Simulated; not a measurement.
Chalcopyrite CuGaS₂, treated with PBE (plane waves, PAW).

Numerical settings: plane-wave cutoff 520 eV, 10×10×10 k mesh, Fermi–Dirac smearing 0.01 eV, no spin polarisation, scalar-relativistic PAW data made under PBE.

Shape and atoms are relaxed at each volume.

The direct gap at Γ against volume; x = 100 ln(V/19.177 Å³). One gap is withheld.

| V (Å³/atom) | x | gap (eV) |
|---|---|---|
| 18.410 | -4.08 | 0.852 |
| 18.793 | -2.02 | 0.748 |
| 19.177 | 0.00 | 0.649 |
| 19.560 | 1.98 | 0.555 |
| 19.944 | 3.92 | ? |

**Question.** Fit a straight line to the rows shown, give the volume deformation potential and predict the withheld gap.

**Answer.** Means of the 4 rows: x̄ = -1.030, ȳ = 0.7010 eV. Σ(x − x̄)(y − ȳ) = -1.0001 and Σ(x − x̄)² = 20.404, so the slope is -0.0490 eV per unit of x, and dE_g/d ln V = -4.9 eV. At x = 3.92: 0.7010 + (-0.0490) × (3.92 − (-1.030)) = 0.458 eV. The run gives 0.466 eV, 0.008 eV above the line, as the curve bends the same way over all rows.

Measured, for comparison: band gap 2.5 eV (temperature not stated, no zero-point or thermal correction, direct or pseudo-direct at Γ; as tabulated in Ghosh et al. (2024), arXiv:2401.16805).

Spin–orbit coupling is not included.

The program is a first-principles code.
